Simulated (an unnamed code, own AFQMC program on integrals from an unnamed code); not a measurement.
# SiC (singlet): AFQMC on the coupled-cluster ladder at distance Si1–C2 = 2.040 Å, 6-31G

Aim: compute SiC (singlet) with auxiliary-field quantum Monte Carlo on the same integrals as coupled cluster, and set the energies side by side.

Computed with the unnamed code, Gaussian basis, and an in-house AFQMC program on its integrals; all values are calculated. Level: 6-31G, frozen cores.

The runs, in order: Full CI; PBE (unrestricted); r2SCAN (unrestricted); CCSD(T) on RHF; PBE0 (unrestricted); B3LYP (unrestricted); wB97M-V (unrestricted); Full CI; B2PLYP (unrestricted); CCSDT(Q) on RHF; CCSDTQ on RHF; Phaseless AFQMC, CISD trial on RHF; Phaseless AFQMC, single-determinant trial on RHF; Free-projection AFQMC, CISD trial on RHF; Phaseless AFQMC, single-determinant trial on RHF; Free-projection AFQMC, CID trial on RHF; UHF; CCSD(T) on UHF; Full CI; Full CI (triplet); CCSDT(Q) on UHF; CCSDTQ on UHF; Phaseless AFQMC, CISD trial on UHF; Phaseless AFQMC, single-determinant trial on UHF; Phaseless AFQMC, single-determinant trial on UHF.

16 further runs of the same task are left out: 3 for a known fault of the program, 13 that didn't finish.

**1. The geometry**

The geometry derives from a PBE0/def2-TZVP stationary point (not a proven minimum). One bond is set to the value named and the two fragments are kept rigid.

2 atoms, charge 0, spin multiplicity 1.

Atoms are counted from 1 here; the program's logs count them from 0.

Bond lengths: Si1–C2 2.040 Å.

As a file:

```mol
CSi
  3D, bonds by distance, orders not assigned

  2  1  0  0  0  0  0  0  0  0999 V2000
    0.0000    0.0000    0.0000 Si  0  0
    0.0000    0.0000    2.0400 C   0  0
  1  2  8  0
M  END
```

**2. Full CI**

File in.yaml:

```yaml
crystal:
  periodic: [false, false, false]
  atoms:
    - {symbol: Si, position_ang: [0.000000, 0.000000, 0.000000]}
    - {symbol: C, position_ang: [0.000000, 0.000000, 2.040000]}
basis:
  gaussian: {orbitals: 6-31G}
correlation: {method: fci, electrons: outside_noble_gas}
```

Started as:

```
> dft run in.yaml --threads 1 --pin off --events-out ev --progress --plain --max-ram 24576MiB --backend cuda --devices 0, --max-vram 18GiB
```

Standard output (excerpt; [...] marks lines left out):

```text
Functional definition: HF
  name "HF"
  cite "Fock, Z. Phys. 61, 126 (1930) doi:10.1007/BF01340294"
  parent pbe
[...]
455 factors; integrals over basis functions are off by at most 8.5e-8 eV
[...]
mean field -8883.97524519 eV, -326.4800684861 hartree, gradient 2.9e-6 eV, S^2 0.000000; 5 other end points of the search recorded, 0 dependent functions left out; unrestricted orbitals would lower it
determinant -8883.97524519 eV, -326.4800684861 hartree, with singles and doubles -8888.07361310 eV, -326.6306807286 hartree
determinant -8882.13105268 eV, -326.4122956612 hartree, with singles and doubles -8887.80742921 eV, -326.6208986513 hartree
determinant -8883.97524519 eV, -326.4800684861 hartree, with singles and doubles -8888.07522340 eV, -326.6307399062 hartree
determinant -8882.13105268 eV, -326.4122956612 hartree, with singles and doubles -8887.83584108 eV, -326.6219427683 hartree
unrestricted determinant -8885.51566765 eV, -326.5366779674 hartree, S^2 1.8030
6 core orbitals not correlated: weight in the atoms' cores, before any rotation towards them, 1.000 or more for the frozen orbitals, at most 0.000 for the correlated occupied ones
reference -8883.97524519 eV, -326.4800684861 hartree; 4, 4 occupied and 12, 12 virtual orbitals, 455 factors
state -8888.49306106 eV, -326.6460951571 hartree
Total energy: -8888.49306106 eV, -326.6460951571 hartree
```

Wall time 30 s (1 × NVIDIA H100 80GB HBM3 with 1 thread of AMD EPYC 7R13 (Zen 3), shared host); peak host memory 1.5 GiB.

From the report: 828,944 determinants, symmetry A1.

**3. PBE (unrestricted)**

in.yaml, as its differences from that of step 2:

```diff
@@ -7,2 +7,4 @@
   gaussian: {orbitals: 6-31G}
-correlation: {method: fci, electrons: outside_noble_gas}
+magnetization: {spin_polarized: true, initial_magnetization: 0}
+hamiltonian: {xc: {name: PBE}}
+output: {orbitals: {seedname: orbitals}}
```

Started as:

```
> dft run in.yaml --threads 1 --pin off --events-out ev --progress --plain --max-ram 8192MiB --backend cpu
```

Standard output (excerpt; [...] marks lines left out):

```text
Functional definition: PBE
  name "PBE"
  cite "Perdew, Burke & Ernzerhof, Phys. Rev. Lett. 77, 3865 (1996) doi:10.1103/PhysRevLett.77.3865"
  parent pbe
[...]
267 factors; integrals over basis functions are off by at most 1.2e-4 eV
[...]
mean field -8900.98563450 eV, -327.1051887632 hartree, gradient 3.6e-6 eV, S^2 1.005238; 21 other end points of the search recorded, 0 dependent functions left out
reference -8900.98565790 eV, -327.1051896231 hartree; 10, 10 occupied and 12, 12 virtual orbitals, 267 factors
Total energy: -8900.98565790 eV, -327.1051896231 hartree
```

Run time: 4.3 s. Hardware: 1 thread of AMD EPYC 7R13 (Zen 3), shared host; peak memory 1.5 GiB.

From the report: ⟨S²⟩ of the determinant 1.005 (pure singlet: 0.00). The determinant is far from a pure spin state, so its energy mixes those of several spin states (harmless only where they are near-degenerate, as at dissociation).

**4. r2SCAN (unrestricted)**

in.yaml, as its differences from that of step 3:

```diff
@@ -8,3 +8,2 @@
 magnetization: {spin_polarized: true, initial_magnetization: 0}
-hamiltonian: {xc: {name: PBE}}
-output: {orbitals: {seedname: orbitals}}
+hamiltonian: {xc: {name: r2SCAN}}
```

The command is unchanged.

Standard output (excerpt; [...] marks lines left out):

```text
Functional definition: r2SCAN
  name "r2SCAN"
  cite "Furness, Kaplan, Ning, Perdew & Sun, J. Phys. Chem. Lett. 11, 8208 (2020) doi:10.1021/acs.jpclett.0c02405"
  cite "Furness, Kaplan, Ning, Perdew & Sun, J. Phys. Chem. Lett. 11, 9248 (2020) doi:10.1021/acs.jpclett.0c03077"
  parent r2scan
[...]
267 factors; integrals over basis functions are off by at most 1.2e-4 eV
[...]
mean field -8904.80994451 eV, -327.2457295637 hartree, gradient 9.5e-6 eV, S^2 1.022235; 20 other end points of the search recorded, 0 dependent functions left out
reference -8904.80995268 eV, -327.2457298639 hartree; 10, 10 occupied and 12, 12 virtual orbitals, 267 factors
Total energy: -8904.80995268 eV, -327.2457298639 hartree
```

Wall time 13 s (1 thread of AMD EPYC 7R13 (Zen 3), shared host); peak memory 1.5 GiB.

From the report: ⟨S²⟩ of the determinant 1.022 (pure singlet: 0.00). The determinant is far from a pure spin state, so its energy mixes those of several spin states (harmless only where they are near-degenerate, as at dissociation).

**5. CCSD(T) on RHF**

in.yaml, as its differences from that of step 4:

```diff
@@ -7,3 +7,3 @@
   gaussian: {orbitals: 6-31G}
-magnetization: {spin_polarized: true, initial_magnetization: 0}
-hamiltonian: {xc: {name: r2SCAN}}
+magnetization: {spin_polarized: false}
+correlation: {method: ccsd_t, electrons: outside_noble_gas, hamiltonian_folder: ham}
```

Started as:

```
> dft run in.yaml --threads 1 --pin off --events-out ev --progress --plain --max-ram 24576MiB --backend cuda --devices 0, --max-vram 18GiB
```

Standard output (excerpt; [...] marks lines left out):

```text
Functional definition: HF
  name "HF"
  cite "Fock, Z. Phys. 61, 126 (1930) doi:10.1007/BF01340294"
  parent pbe
[...]
267 factors; integrals over basis functions are off by at most 1.2e-4 eV
[...]
mean field -8883.97521921 eV, -326.4800675311 hartree, gradient 3.0e-6 eV, S^2 0.000000; 6 other end points of the search recorded, 0 dependent functions left out; unrestricted orbitals would lower it
[...]
second order -5.50663803 eV of doubles, -0.00000000 eV of singles
cycle   1  -5.70810871 eV  change   -5.5e-6 eV  update   3.4e-4
[...]
cycle   5  -5.70811185 eV  change   -4.0e-6 eV  update   3.8e-6
perturbative correction -0.48638053 eV, -0.0178741550 hartree
WARN: the results are in doubt because among natural orbitals full CI differs from the method by -0.156 eV
Total energy: -8888.32309949 eV, -326.6398491845 hartree
In doubt: among natural orbitals full CI differs from the method by -0.156 eV
```

Run time: 21 s. Hardware: 1 × NVIDIA H100 80GB HBM3 with 1 thread of AMD EPYC 7R13 (Zen 3), shared host; peak host memory 1.5 GiB.

From the report: correlation -6.1945 eV; T1 0.061; largest double amplitude 0.24. The program marks this result as in doubt; its last lines say why.

This run also writes the integrals to the folder ham.

**6. PBE0 (unrestricted)**

File in.yaml:

```yaml
crystal:
  periodic: [false, false, false]
  atoms:
    - {symbol: Si, position_ang: [0.000000, 0.000000, 0.000000]}
    - {symbol: C, position_ang: [0.000000, 0.000000, 2.040000]}
basis:
  gaussian: {orbitals: 6-31G}
magnetization: {spin_polarized: true, initial_magnetization: 0}
hamiltonian: {xc: {name: PBE0}}
output: {orbitals: {seedname: orbitals}}
```

Started as:

```
> dft run in.yaml --threads 1 --pin off --events-out ev --progress --plain --max-ram 8192MiB --backend cpu
```

Standard output (excerpt; [...] marks lines left out):

```text
Functional definition: PBE0
  name "PBE0"
  cite "Adamo & Barone, J. Chem. Phys. 110, 6158 (1999) doi:10.1063/1.478522"
  cite "Perdew, Burke & Ernzerhof, Phys. Rev. Lett. 77, 3865 (1996) doi:10.1103/PhysRevLett.77.3865"
  parent pbe
[...]
267 factors; integrals over basis functions are off by at most 1.2e-4 eV
[...]
mean field -8901.40272677 eV, -327.1205166213 hartree, gradient 2.4e-6 eV, S^2 1.015205; 16 other end points of the search recorded, 0 dependent functions left out
reference -8901.40274468 eV, -327.1205172795 hartree; 10, 10 occupied and 12, 12 virtual orbitals, 267 factors
Total energy: -8901.40274468 eV, -327.1205172795 hartree
```

Run time: 4.5 s. Hardware: 1 thread of AMD EPYC 7R13 (Zen 3), shared host; peak memory 1.5 GiB.

From the report: ⟨S²⟩ of the determinant 1.015 (pure singlet: 0.00). The determinant is far from a pure spin state, so its energy mixes those of several spin states (harmless only where they are near-degenerate, as at dissociation).

**7. B3LYP (unrestricted)**

in.yaml, as its differences from that of step 6:

```diff
@@ -8,3 +8,2 @@
 magnetization: {spin_polarized: true, initial_magnetization: 0}
-hamiltonian: {xc: {name: PBE0}}
-output: {orbitals: {seedname: orbitals}}
+hamiltonian: {xc: {name: B3LYP}}
```

Same command.

Standard output (excerpt; [...] marks lines left out):

```text
Functional definition: B3LYP
  name "B3LYP"
  cite "Stephens, Devlin, Chabalowski & Frisch, J. Phys. Chem. 98, 11623 (1994) doi:10.1021/j100096a001"
  cite "Becke, Phys. Rev. A 38, 3098 (1988) doi:10.1103/PhysRevA.38.3098"
  cite "Lee, Yang & Parr, Phys. Rev. B 37, 785 (1988) doi:10.1103/PhysRevB.37.785"
  cite "Vosko, Wilk & Nusair, Can. J. Phys. 58, 1200 (1980) doi:10.1139/p80-159"
[...]
267 factors; integrals over basis functions are off by at most 1.2e-4 eV
[...]
mean field -8906.75664437 eV, -327.3172694639 hartree, gradient 3.9e-6 eV, S^2 1.008673; 17 other end points of the search recorded, 0 dependent functions left out
reference -8906.75680872 eV, -327.3172755039 hartree; 10, 10 occupied and 12, 12 virtual orbitals, 267 factors
Total energy: -8906.75680872 eV, -327.3172755039 hartree
```

It took 5.5 s on 1 thread of AMD EPYC 7R13 (Zen 3), shared host; peak memory 1.5 GiB.

From the report: ⟨S²⟩ of the determinant 1.009 (pure singlet: 0.00). The determinant is far from a pure spin state, so its energy mixes those of several spin states (harmless only where they are near-degenerate, as at dissociation).

**8. wB97M-V (unrestricted)**

in.yaml, as its differences from that of step 7:

```diff
@@ -8,2 +8,3 @@
 magnetization: {spin_polarized: true, initial_magnetization: 0}
-hamiltonian: {xc: {name: B3LYP}}
+hamiltonian: {xc: {name: wB97M-V}}
+output: {orbitals: {seedname: orbitals}}
```

Same command.

Standard output (excerpt; [...] marks lines left out):

```text
Functional definition: wB97M-V
  name "wB97M-V"
  cite "Mardirossian & Head-Gordon, J. Chem. Phys. 144, 214110 (2016) doi:10.1063/1.4952647"
  cite "Becke, J. Chem. Phys. 107, 8554 (1997) doi:10.1063/1.475007"
  cite "Vydrov & Van Voorhis, J. Chem. Phys. 133, 244103 (2010) doi:10.1063/1.3521275"
  # Of w^i u^j: cxij and so on, Table III.
[...]
  gx(w, u) = 1 - cx + cx01*u + cx10*w
[...]
267 factors; integrals over basis functions are off by at most 1.2e-4 eV
103 factors; integrals over basis functions are off by at most 4.5e-6 eV
[...]
mean field -8905.16761136 eV, -327.2588735780 hartree, gradient 5.2e-6 eV, S^2 1.000000; 9 other end points of the search recorded, 0 dependent functions left out
reference -8905.16763870 eV, -327.2588745829 hartree; 10, 10 occupied and 12, 12 virtual orbitals, 267 factors
Total energy: -8905.16763870 eV, -327.2588745829 hartree
```

Wall time 7.5 s (1 thread of AMD EPYC 7R13 (Zen 3), shared host); peak memory 1.5 GiB.

From the report: ⟨S²⟩ of the determinant 1.000 (pure singlet: 0.00). The determinant is far from a pure spin state, so its energy mixes those of several spin states (harmless only where they are near-degenerate, as at dissociation).

**9. Full CI**

File in.yaml:

```yaml
hamiltonian:
  integrals:
    folder: ../ham
correlation: {method: fci}
```

Started as:

```
> dft run in.yaml --threads 1 --pin off --events-out ev --progress --plain --max-ram 24576MiB --backend cuda --devices 0, --max-vram 18GiB
```

Standard output:

```text
Functional definition: HF
  name "HF"
  cite "Fock, Z. Phys. 61, 126 (1930) doi:10.1007/BF01340294"
  parent pbe
  exchange = exact_x
  correlation = 0
reference -8882.12860710 eV, -326.4122057880 hartree; 4, 4 occupied and 12, 12 virtual orbitals, 267 factors
state -8888.49454956 eV, -326.6461498584 hartree
Total energy: -8888.49454956 eV, -326.6461498584 hartree
```

Wall time 17 s (1 × NVIDIA H100 80GB HBM3 with 1 thread of AMD EPYC 7R13 (Zen 3), shared host); peak host memory 1.5 GiB.

From the report: 828,944 determinants.

**10. B2PLYP (unrestricted)**

File in.yaml:

```yaml
crystal:
  periodic: [false, false, false]
  atoms:
    - {symbol: Si, position_ang: [0.000000, 0.000000, 0.000000]}
    - {symbol: C, position_ang: [0.000000, 0.000000, 2.040000]}
basis:
  gaussian: {orbitals: 6-31G}
magnetization: {spin_polarized: true, initial_magnetization: 0}
hamiltonian: {xc: {name: B2PLYP}}
correlation: {electrons: outside_noble_gas}
```

Started as:

```
> dft run in.yaml --threads 1 --pin off --events-out ev --progress --plain --max-ram 8192MiB --backend cpu
```

Standard output (excerpt; [...] marks lines left out):

```text
Functional definition: B2PLYP
  name "B2PLYP"
  cite "Grimme, J. Chem. Phys. 124, 034108 (2006) doi:10.1063/1.2148954"
  cite "Becke, Phys. Rev. A 38, 3098 (1988) doi:10.1103/PhysRevA.38.3098"
  cite "Lee, Yang & Parr, Phys. Rev. B 37, 785 (1988) doi:10.1103/PhysRevB.37.785"
[...]
267 factors; integrals over basis functions are off by at most 1.2e-4 eV
[...]
mean field -8900.07713411 eV, -327.0718019897 hartree, gradient 2.4e-6 eV, S^2 1.487081; 13 other end points of the search recorded, 0 dependent functions left out
6 core orbitals not correlated: weight in the atoms' cores, before any rotation towards them, 1.000 or more for the frozen orbitals, at most 0.000 for the correlated occupied ones
reference -8900.07724200 eV, -327.0718059545 hartree; 4, 4 occupied and 12, 12 virtual orbitals, 267 factors
second order -3.14655466 eV of doubles, -0.00000000 eV of singles
Total energy: -8900.92681176 eV, -327.1030270673 hartree
```

Run time: 3.3 s. Hardware: 1 thread of AMD EPYC 7R13 (Zen 3), shared host; peak memory 1.5 GiB.

From the report: ⟨S²⟩ of the determinant 1.487 (pure singlet: 0.00). The determinant is far from a pure spin state, so its energy mixes those of several spin states (harmless only where they are near-degenerate, as at dissociation).

**11. CCSDT(Q) on RHF**

File in.yaml:

```yaml
crystal:
  periodic: [false, false, false]
  atoms:
    - {symbol: Si, position_ang: [0.000000, 0.000000, 0.000000]}
    - {symbol: C, position_ang: [0.000000, 0.000000, 2.040000]}
basis:
  gaussian: {orbitals: 6-31G}
magnetization: {spin_polarized: false}
correlation: {method: ccsdt_q, electrons: outside_noble_gas}
```

Started as:

```
> dft run in.yaml --threads 1 --pin off --events-out ev --progress --plain --max-ram 24576MiB --backend cuda --devices 0, --max-vram 18GiB
```

Standard output (excerpt; [...] marks lines left out):

```text
Functional definition: HF
  name "HF"
  cite "Fock, Z. Phys. 61, 126 (1930) doi:10.1007/BF01340294"
  parent pbe
[...]
455 factors; integrals over basis functions are off by at most 8.5e-8 eV
[...]
mean field -8883.97524519 eV, -326.4800684861 hartree, gradient 2.9e-6 eV, S^2 0.000000; 6 other end points of the search recorded, 0 dependent functions left out; unrestricted orbitals would lower it
[...]
reference -8882.12870239 eV, -326.4122092898 hartree; 4, 4 occupied and 12, 12 virtual orbitals, 455 factors
second order -5.50667165 eV of doubles, -0.00000000 eV of singles
cycle   1  -4.57660486 eV  change    9.3e-1 eV  update   2.4e-1
[...]
cycle  24  -6.19356823 eV  change   -4.3e-7 eV  update   3.7e-7
perturbative correction -0.18349944 eV, -0.0067434801 hartree
Total energy: -8888.50577007 eV, -326.6465622043 hartree
```

Wall time 13 s (1 × NVIDIA H100 80GB HBM3 with 1 thread of AMD EPYC 7R13 (Zen 3), shared host); peak host memory 1.5 GiB.

From the report: correlation -6.3771 eV; T1 0.062; largest double amplitude 0.29.

**12. CCSDTQ on RHF**

in.yaml, as its differences from that of step 11:

```diff
@@ -8,2 +8,2 @@
 magnetization: {spin_polarized: false}
-correlation: {method: ccsdt_q, electrons: outside_noble_gas}
+correlation: {method: ccsdtq, electrons: outside_noble_gas}
```

Same command.

Standard output (excerpt; [...] marks lines left out):

```text
Functional definition: HF
  name "HF"
  cite "Fock, Z. Phys. 61, 126 (1930) doi:10.1007/BF01340294"
  parent pbe
[...]
455 factors; integrals over basis functions are off by at most 8.5e-8 eV
[...]
mean field -8883.97524519 eV, -326.4800684861 hartree, gradient 2.9e-6 eV, S^2 0.000000; 6 other end points of the search recorded, 0 dependent functions left out; unrestricted orbitals would lower it
[...]
6 core orbitals not correlated: weight in the atoms' cores, before any rotation towards them, 1.000 or more for the frozen orbitals, at most 0.000 for the correlated occupied ones
reference -8882.12870239 eV, -326.4122092898 hartree; 4, 4 occupied and 12, 12 virtual orbitals, 455 factors
second order -5.50667165 eV of doubles, -0.00000000 eV of singles
cycle   1  -4.57660026 eV  change    9.3e-1 eV  update   2.4e-1
[...]
cycle  33  -6.34033658 eV  change   -1.3e-7 eV  update   2.7e-7
Total energy: -8888.46903897 eV, -326.6452123616 hartree
```

It took 15 s on 1 × NVIDIA H100 80GB HBM3 with 1 thread of AMD EPYC 7R13 (Zen 3), shared host; peak host memory 1.5 GiB.

From the report: correlation -6.3403 eV; T1 0.062; largest double amplitude 0.41.

**13. Phaseless AFQMC, CISD trial on RHF**

It reads the integrals that the CCSD(T) run on this determinant wrote.

Started as:

```
> afqmc ham --method phaseless --trial cisd --walkers 4000 --populations 20 --least-time 60 --time-step 0.005 --steps-per-block 50 --equilibration-blocks 28 --max-blocks 4000 --target-error 0.00017 --factor-cut 1e-05 --seed 9102 --release-times 0.24,0.51,0.99,1.62,2.4 --release-step 0.03 --release-every 3 --taylor-order 6
```

Standard output:

```text
orbitals 16  electrons 4 4  factors 89 of 267
reference energy -326.41220579 Eh
CCSD correlation -0.20976858 Eh in 16 cycles, weight of the determinant in the CISD state 0.7101
energy of the start -326.621942 Eh
 block  time / (1/Eh)  mean weight  energy / Eh
     1     0.250  0.9999  -326.618137
     2     0.500  0.9999  -326.618197
     3     0.750  1.0000  -326.620025
     4     1.000  1.0000  -326.622053
     5     1.250  1.0001  -326.624469
     6     1.500  1.0000  -326.624819
     7     1.750  1.0000  -326.628266
     8     2.000  0.9999  -326.628944
     9     2.250  0.9999  -326.629803
    10     2.500  1.0000  -326.630348
    13     3.250  1.0000  -326.630027
    25     6.250  0.9999  -326.635474
    37     9.250  1.0001  -326.631382
    49    12.250  1.0001  -326.633350
    61    15.250  0.9997  -326.634619
    73    18.250  1.0000  -326.632137
    85    21.250  1.0000  -326.630410
    97    24.250  0.9995  -326.635924
   109    27.250  0.9998  -326.633245
   121    30.250  1.0003  -326.638486
   133    33.250  0.9999  -326.630837
   145    36.250  0.9999  -326.633184
   157    39.250  0.9999  -326.632044
   169    42.250  0.9998  -326.634410
   181    45.250  1.0004  -326.632695
   193    48.250  0.9999  -326.630810
   205    51.250  1.0002  -326.634231
   217    54.250  1.0001  -326.629346
   229    57.250  1.0003  -326.635338
   241    60.250  0.9999  -326.636927
   253    63.250  1.0001  -326.631265
   265    66.250  1.0003  -326.630508
   277    69.250  0.9997  -326.636173
   289    72.250  1.0001  -326.633391
   301    75.250  1.0004  -326.630565
   313    78.250  1.0000  -326.632076
   325    81.250  1.0000  -326.633792
   337    84.250  0.9997  -326.632237
   349    87.250  1.0001  -326.635798
   361    90.250  1.0000  -326.631944
   373    93.250  1.0001  -326.633594
   385    96.250  1.0001  -326.634533
   397    99.250  1.0000  -326.632836
   409   102.250  0.9996  -326.634387
   421   105.250  1.0003  -326.628957
   433   108.250  1.0001  -326.631685
   445   111.250  1.0000  -326.632403
   457   114.250  0.9999  -326.630865
   469   117.250  0.9999  -326.631759
   481   120.250  1.0002  -326.638117
   493   123.250  1.0000  -326.632354
error from the spread of 20 populations
released: time / (1/Eh)  energy / Eh  error  mean overlap
  0.24  -326.634979  0.000166  0.9997
  0.51  -326.636522  0.000178  1.0012
  0.99  -326.638304  0.000147  1.0028
  1.62  -326.640324  0.000210  1.0063
  2.40  -326.641406  0.000239  1.0131
energy -326.633299 +/- 0.000169 Eh
```

Hardware: 1 × NVIDIA H100 80GB HBM3 with 2 threads of AMD EPYC 7R13 (Zen 3), shared host.

Energy -8888.1449 ± 0.0046 eV. Caveats: constraint bias not in the error; large difference.

(Continued in part 2 of 3.)
